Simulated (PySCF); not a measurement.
All values below come from PBE0-D3(BJ)/def2-TZVP run with PySCF.

```python
import json, numpy as np
from pyscf import gto, dft
from fastk import lowrank_exchange
atoms = """
N     -0.002184     0.425556    -0.000001
H      0.805284    -0.208781    -0.000003
H     -0.803077    -0.217064     0.000003
"""
def scf(charge, spin, dm0=None):
    mol = gto.M(atom=atoms, basis='def2-tzvp', ecp={}, charge=charge, spin=spin, verbose=4, max_memory=5040)
    mf = dft.KS(mol, xc='pbe0').density_fit(auxbasis="def2-universal-jkfit")
    mf.disp = 'd3bj'
    mf.grids.level = 3
    mf.conv_tol = 1e-8
    mf.max_cycle = 60
    mf.kernel(dm0)
    if not mf.converged:
        mf = mf.newton().run(mf.mo_coeff, mf.mo_occ).undo_soscf()
    return mf
mf = scf(0, 1)
lowrank_exchange(mf)  # same exchange matrices as the stock routine, built faster for response steps
mo, _, stable, _ = mf.stability(return_status=True)
if not stable:
    mf.kernel(mf.make_rdm1(mo, mf.mo_occ))
e, occ = np.ravel(mf.mo_energy), np.ravel(mf.mo_occ)
ev = 27.211386245988
occupied, empty = np.sort(e[occ > 0]) * ev, np.sort(e[occ == 0]) * ev
print("highest occupied levels (eV):", np.round(occupied[-6:], 3))
print("lowest empty levels (eV):", np.round(empty[:6], 3))
res = dict(converged=bool(mf.converged), energy=mf.e_tot, dispersion=float(mf.get_dispersion()) if mf.do_disp() else 0.0, nlc=bool(mf.do_nlc()), nao=mf.mol.nao, cycles=mf.cycles,
           occupied=occupied[-8:].tolist(), empty=empty[:8].tolist(), dipole=mf.dip_moment().tolist(), s2=float(mf.spin_square()[0]),
           mulliken=mf.mulliken_pop(verbose=3)[1].tolist(), meta_lowdin=mf.mulliken_meta(verbose=3)[1].tolist())
res["spin_pop"] = mf.mulliken_spin_pop(verbose=3)[1].tolist()
json.dump(res, open("result.json", "w"))
```

Output (fastk is a local helper that only speeds up exchange builds; the second block of atomic charges is the meta-Löwdin one):

```
nuclear repulsion = 7.54388571144903
number of shells = 19
number of NR pGTOs = 62
number of NR cGTOs = 43
basis = def2-tzvp
ecp = {}

******** <class 'pyscf.df.df_jk.DFUKS'> ********
method = DFUKS
initial guess = minao
damping factor = 0
level_shift factor = 0
DIIS = <class 'pyscf.scf.diis.CDIIS'>
diis_start_cycle = 1
diis_space = 8
diis_damp = 0
SCF conv_tol = 1e-08
SCF conv_tol_grad = None
SCF max_cycles = 60
direct_scf = False
number electrons alpha = 5  beta = 4
XC library pyscf.dft.libxc version 7.1.2
    S. Lehtola, C. Steigemann, M. J. T. Oliveira, and M. A. L. Marques,  SoftwareX 7, 1–5 (2018)
XC functionals = pbe0
    C. Adamo and V. Barone,  J. Chem. Phys. 110, 6158 (1999)
    M. Ernzerhof and G. E. Scuseria,  J. Chem. Phys. 110, 5029 (1999)
radial grids:
    Treutler-Ahlrichs [JCP 102, 346 (1995); DOI:10.1063/1.469408] (M4) radial grids

becke partition: Becke, JCP 88, 2547 (1988); DOI:10.1063/1.454033
grids dens level: 3
symmetrized grids: False
small_rho_cutoff = 0
tot grids = 33520
******** <class 'pyscf.df.df.DF'> ********
auxbasis = def2-universal-jkfit
Calc dispersion correction with DFTD3.
Parameters: xc=pbe0, version=d3bj, atm=False
init E= -55.6693914822644
  alpha nocc = 5  HOMO = -0.262939798448532  LUMO = 0.0313136908099594
  beta  nocc = 4  HOMO = -0.347580810531639  LUMO = -0.262939798448539

WARN: HOMO -0.262939798448532 >= LUMO -0.262939798448539

cycle= 1 E= -55.8252058244588  delta_E= -0.156  |g|= 0.139  |ddm|= 0.733
  alpha nocc = 5  HOMO = -0.308789264202379  LUMO = 0.0455035999638689
  beta  nocc = 4  HOMO = -0.289488538170261  LUMO = -0.0837555011925772
  HOMO = -0.28948853817  LUMO = -0.0837555011926  gap/eV = 5.59828
cycle= 2 E= -55.8304869172494  delta_E= -0.00528  |g|= 0.0998  |ddm|= 0.168
  alpha nocc = 5  HOMO = -0.343947444021814  LUMO = 0.0442979653075604
  beta  nocc = 4  HOMO = -0.327364351352408  LUMO = -0.109437903975852
  HOMO = -0.327364351352  LUMO = -0.109437903976  gap/eV = 5.93008
cycle= 3 E= -55.8345875508602  delta_E= -0.0041  |g|= 0.0312  |ddm|= 0.0831
  alpha nocc = 5  HOMO = -0.335018044298228  LUMO = 0.0476726718556932
  beta  nocc = 4  HOMO = -0.31858536401721  LUMO = -0.0965452463015204
  HOMO = -0.318585364017  LUMO = -0.0965452463015  gap/eV = 6.04202
cycle= 4 E= -55.8350022497694  delta_E= -0.000415  |g|= 0.0048  |ddm|= 0.0205
  alpha nocc = 5  HOMO = -0.337202909683317  LUMO = 0.0469586814481708
  beta  nocc = 4  HOMO = -0.318834887115241  LUMO = -0.0965389270923929
  HOMO = -0.318834887115  LUMO = -0.0965389270924  gap/eV = 6.04898
cycle= 5 E= -55.8350182339995  delta_E= -1.6e-05  |g|= 0.000982  |ddm|= 0.00441
  alpha nocc = 5  HOMO = -0.337161710596493  LUMO = 0.0469902536717193
  beta  nocc = 4  HOMO = -0.318491378843436  LUMO = -0.0961925462813618
  HOMO = -0.318491378843  LUMO = -0.0961925462814  gap/eV = 6.04906
cycle= 6 E= -55.8350195129593  delta_E= -1.28e-06  |g|= 0.000254  |ddm|= 0.00151
  alpha nocc = 5  HOMO = -0.337211693387425  LUMO = 0.0469664482664491
  beta  nocc = 4  HOMO = -0.318484382006893  LUMO = -0.0962220274878831
  HOMO = -0.318484382007  LUMO = -0.0962220274879  gap/eV = 6.04807
cycle= 7 E= -55.8350196129776  delta_E= -1e-07  |g|= 3.12e-05  |ddm|= 0.000543
  alpha nocc = 5  HOMO = -0.337207581106374  LUMO = 0.0469616043352055
  beta  nocc = 4  HOMO = -0.318478013806615  LUMO = -0.0962215485942721
  HOMO = -0.318478013807  LUMO = -0.0962215485943  gap/eV = 6.04791
cycle= 8 E= -55.8350196148395  delta_E= -1.86e-09  |g|= 3.67e-06  |ddm|= 9.48e-05
  alpha nocc = 5  HOMO = -0.337207669932796  LUMO = 0.0469615039547406
  beta  nocc = 4  HOMO = -0.318477855564559  LUMO = -0.0962215633837715
  HOMO = -0.318477855565  LUMO = -0.0962215633838  gap/eV = 6.04790
Extra cycle  E= -55.8350196148575  delta_E= -1.8e-11  |g|= 1.29e-06  |ddm|= 6.58e-06
converged SCF energy = -55.8350196148575  <S^2> = 0.75360365  2S+1 = 2.0036004
uhf_internal: lowest eigs of H = [0.15548446 0.46381413 0.53201534]
<class 'pyscf.df.df_jk.DFUKS'> wavefunction is stable in the internal stability analysis
highest occupied levels (eV): [-22.371 -13.272 -12.869  -9.356  -9.176  -8.666]
lowest empty levels (eV): [-2.618  1.063  1.278  2.986  3.103  8.607]
Calc dispersion correction with DFTD3.
Parameters: xc=pbe0, version=d3bj, atm=False
Dipole moment(X, Y, Z, Debye):  0.01005, -1.95096,  0.00000
 ** Mulliken atomic charges   ( Nelec_alpha | Nelec_beta ) **
charge of  0N =     -0.44793  (     4.25582      3.19210 )
charge of  1H =      0.22396  (     0.37209      0.40395 )
charge of  2H =      0.22396  (     0.37209      0.40395 )
 ** Mulliken pop alpha/beta on meta-lowdin orthogonal AOs **
 ** Mulliken atomic charges   ( Nelec_alpha | Nelec_beta ) **
charge of  0N =     -0.44069  (     4.24623      3.19446 )
charge of  1H =      0.22035  (     0.37688      0.40277 )
charge of  2H =      0.22035  (     0.37688      0.40277 )
 ** Mulliken Spin Density (per atom)  **
spin density of  0 N =      1.06372
spin density of  1 H =     -0.03186
spin density of  2 H =     -0.03186
```

Cost: around 10 core-seconds (rough).
